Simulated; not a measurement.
**Question.** GaSe in space group P6_3/mmc (No. 194; Ga on 4f, Se on 4f) is relaxed with r²SCAN (plane waves, PAW). What lattice parameters of the conventional cell result?

**Answer.** a = 3.772 Å, c = 16.693 Å.

**Question.** Give the free coordinates with the occupied sites.

**Answer.** In one choice of origin and axes:

| atom | site | symmetry | x | y | z |
|---|---|---|---|---|---|
| Ga | 4f | 3m. | 0.3333 | 0.6667 | 0.1769 |
| Se | 4f | 3m. | 0.6667 | 0.3333 | 0.1079 |

**Question.** Is it a metal or does it have a gap at this level?

**Answer.** A gap of 1.60 eV, direct.

Measured, for comparison: gap (eV) 2.02 [temperature not stated; as given in Sangtae Kim, Miso Lee, Changho Hong et al., Scientific Data (2020), doi:10.1038/s41597-020-00723-8] against 1.60 (no spin–orbit coupling). The calculation is for a static lattice.

The cell was relaxed with r²SCAN under the symmetry of its start. A crystal of weakly bound layers computed without a dispersion correction: the cell and the soft elastic constants depend strongly on that. Scalar-relativistic: spin–orbit coupling is off unless named, which matters more the heavier the elements.

Potentials: the earlier of the program's two PAW sets. The files were generated under PBE; for other functionals the program regenerates the frozen cores, and for LDA and PBEsol the local potential too.
